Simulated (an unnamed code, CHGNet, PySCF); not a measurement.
## Lattice constant a of zinc-blende InAs: levels of theory against measurement

Reference value: 6.047 Å (measured, static lattice: zero-point anharmonic expansion removed; as tabulated in Mejia-Rodriguez and Trickey (2018), arXiv:1807.09216).

```
level (code)              value (Å)  error (%)
---------------------  ------------  ---------
CHGNet-r²SCAN                 6.111      +1.06
PBE (unnamed code)                  6.186      +2.30
rVV10 (unnamed code)                6.216      +2.79
Hartree–Fock (unnamed code)         6.175      +2.12
MP2 (PySCF)            6.154 ± 0.02      +1.77
```

Closest of the ranked levels: CHGNet-r²SCAN (+1.06 %). Among them rVV10 (+2.79 %) misses by most. No level tried lands within 0.3 %. Even the nearest is off by 1.06 %. All 5 levels lie above the reference.

A ± on a computed value is a rough bar: the spread of its extrapolation, a floor set from checks against published values, or a statistical error. MP2 here leaves the In 4d shell out of the correlation, and its bar doesn't cover the errors of this frozen core and of the pseudopotentials, so its miss isn't that of MP2 alone. PBE, rVV10: the gap of the solid is closed in this run. Cutoffs and k meshes differ between the levels. The unnamed code's density-functional and Hartree–Fock values are scalar-relativistic unless marked +SOC, with PAW data made under PBE.

Machine-learned potentials (CHGNet-r²SCAN) are trained on DFT data: a solid inside that data is no test of them.

Differences are worked out from the printed values.

The unnamed code is a quantum-chemistry and plane-wave program.
